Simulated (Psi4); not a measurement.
# CO2 (carbon dioxide): SVWN5/cc-pVTZ

What is the vertical ionisation energy of CO2 (carbon dioxide) at SVWN5/cc-pVTZ? 

The calculation is run with Psi4 1.11.

**Experimental background.**

NIST CCCBDB quotes, for the gas: vertical ionisation energy 13.78 eV.

How close the calculation comes is told below.

### 1 The structure to begin with

CO2: 3 atoms, total charge 0, spin state singlet. As SMILES, `O=C=O`. The coordinates come from a PBE0-D4/def2-TZVP relaxation.

Bond lengths: O1–C2 1.157 Å, C2–O3 1.157 Å. Angles: O1–C2–O3 180.0°.

### 2 The energy at SVWN5/cc-pVTZ

File co2.in:

```
memory 2200 MB

molecule m {
  O      0.70226002    -2.06339196     0.16673054
  C      0.00022677     0.00009449     0.00013228
  O     -0.70250569     2.06329747    -0.16684392
  units bohr
  symmetry c1
}

set basis cc-pVTZ
set puream true
set e_convergence 1e-09
set d_convergence 1e-08
set scf_type pk
set dft_radial_points 99
set dft_spherical_points 590

energy_value, wavefunction = energy("scf", dft_functional={"name": "SVWN5", "x_functionals": {"LDA_X": {}}, "c_functionals": {"LDA_C_VWN": {}}}, return_wfn=True)
oeprop(wavefunction, "QUADRUPOLE", "DIPOLE", "WIBERG_LOWDIN_INDICES", title="SCF")
print_variables()
```

Command:

```sh
psi4 -i co2.in -o co2.out -n 1
```

co2.out, cut to the lines that bear on the results:

```text
[...]
  Running in c1 symmetry.
[...]
  Nuclear repulsion =   58.554711799711953
[...]
  Multiplicity = 1
[...]
  Nalpha       = 11
  Nbeta        = 11
[...]
    Number of basis functions: 90
[...]
   @RKS iter   1:  -187.10793474593049   -1.67471e-01   7.74132e-03 ADIIS/DIIS
[...]
   @RKS iter   9:  -187.26513745187376   -1.78119e-10   4.52145e-09 DIIS
[...]
    Orbital Energies [Eh]
    ---------------------
    Doubly Occupied:
       1A    -18.688440     2A    -18.688439     3A     -9.958784
       4A     -1.069741     5A     -1.034819     6A     -0.503612
       7A     -0.476377     8A     -0.476377     9A     -0.468216
      10A     -0.338383    11A     -0.338383
[...]
  @RKS Final Energy:  -187.26513745187376
   => Energetics <=
    Nuclear Repulsion Energy =             58.5547117997119528
    One-Electron Energy =                -373.1604337722054083
    Two-Electron Energy =                 148.4403660826155260
    DFT Exchange-Correlation Energy =     -21.0997815619957905
    Empirical Dispersion Energy =           0.0000000000000000
    VV10 Nonlocal Energy =                  0.0000000000000000
    Total Energy =                       -187.2651374518737555
[...]
 Multipole Moments:
 ------------------------------------------------------------------------------------
     Multipole            Electronic (a.u.)      Nuclear  (a.u.)        Total (a.u.)
 ------------------------------------------------------------------------------------
 L = 1.  Multiply by 2.5417464519 to convert [e a0] to [Debye]
 Dipole X            :          0.0001870           -0.0000006            0.0001864
 Dipole Y            :          0.0000797           -0.0000002            0.0000795
 Dipole Z            :         -0.0000000            0.0000000           -0.0000000
 Magnitude           :                                                    0.0002027
 L = 2.  Multiply by 1.3450342976 to convert [e a0^2] to [Debye ang]
 Quadrupole XX       :        -19.1835093            7.8920499          -11.2914594
 Quadrupole XY       :         24.1959112          -23.2619112            0.9340000
[...]
```

Run time: 10 s. Hardware: 1 thread of Intel Xeon at 2.50GHz (Skylake/Cascade Lake), shared host; peak memory 0.45 GiB.

### 3 The doublet cation: energy and forces at USVWN5/cc-pVTZ

File co2.in:

```
memory 2.2 GB

molecule system {
  1 2
  O      0.371620    -1.091900     0.088230
  C      0.000120     0.000050     0.000070
  O     -0.371750     1.091850    -0.088290
  symmetry c1
}

set {
  basis cc-pVTZ
  reference uks
  puream true
  e_convergence 1e-09
  d_convergence 1e-08
  scf_type pk
  dft_radial_points 99
  dft_spherical_points 590
  maxiter 100
}

e, wfn = gradient("scf", dft_functional={"name": "SVWN5", "x_functionals": {"LDA_X": {}}, "c_functionals": {"LDA_C_VWN": {}}}, return_wfn=True)
oeprop(wfn, "LOWDIN_CHARGES", "DIPOLE", "WIBERG_LOWDIN_INDICES")
print_variables()
```

Command:

```sh
psi4 co2.in co2.out -n 1
```

co2.out, cut to the lines that bear on the results:

```text
[...]
  Running in c1 symmetry.
[...]
  Nuclear repulsion =   58.554711849314685
[...]
  Multiplicity = 2
[...]
  Nalpha       = 11
  Nbeta        = 10
[...]
    Number of basis functions: 90
[...]
   @UKS iter   1:  -186.71768852890011    2.22775e-01   3.64989e-03 ADIIS/DIIS
[...]
   @UKS iter  13:  -186.75049324312889   -1.33582e-12   6.17800e-09 DIIS
[...]
   @S^2 Observed:                7.561885477E-01
[...]
  @UKS Final Energy:  -186.75049324312889
   => Energetics <=
    Nuclear Repulsion Energy =             58.5547118493146854
    One-Electron Energy =                -364.7255540328068264
    Two-Electron Energy =                 140.1021950681536907
    DFT Exchange-Correlation Energy =     -20.6818461277904397
    Empirical Dispersion Energy =           0.0000000000000000
    VV10 Nonlocal Energy =                  0.0000000000000000
    Total Energy =                       -186.7504932431288864
[...]
  -Total Gradient:
     Atom            X                  Y                   Z
    ------   -----------------  -----------------  -----------------
       1       -0.011570297084     0.034049837359    -0.000000000009
       2        0.000029786563     0.000019949325     0.000000000018
       3        0.011540518272    -0.034069784074    -0.000000000009
[...]
 Multipole Moments:
 ------------------------------------------------------------------------------------
     Multipole            Electronic (a.u.)      Nuclear  (a.u.)        Total (a.u.)
 ------------------------------------------------------------------------------------
 L = 1.  Multiply by 2.5417464519 to convert [e a0] to [Debye]
 Dipole X            :          0.0002067           -0.0000006            0.0002061
 Dipole Y            :          0.0000671           -0.0000002            0.0000669
 Dipole Z            :         -0.0000000           -0.0000000           -0.0000000
 Magnitude           :                                                    0.0002167
[...]
```

Wall time 29 s (1 thread of Intel Xeon at 2.50GHz (Skylake/Cascade Lake), shared host); peak memory 0.45 GiB.

### 4 Outcome

Level: SVWN5/cc-pVTZ.

| quantity | value |
| --- | --- |
| singlet CO2: total energy | -187.26514 Eh |
| singlet CO2: dipole moment | 0.00 D |
| singlet CO2: HOMO energy | -9.21 eV |
| singlet CO2: LUMO energy | -0.38 eV |
| singlet CO2: HOMO–LUMO gap | 8.83 eV |
| doublet cation: total energy | -186.75049 Eh |
| doublet cation: HOMO energy (highest over α and β) | -18.88 eV |
| doublet cation: LUMO energy (lowest over α and β) | -18.85 eV |
| doublet cation: ⟨S²⟩ | 0.756 |
| doublet cation: largest force on an atom | 1.850 eV/Å |
| vertical ionisation energy (to the doublet cation) | 14.004 eV |

What this shows: The vertical ionisation energy comes to 14.00 eV (1351 kJ/mol). −ε(HOMO) before ionisation, 9.21 eV, is 4.80 eV below this ionisation energy. The measured vertical value is 13.78 eV (NIST CCCBDB): this level is 0.22 eV (1.6 %) too high.
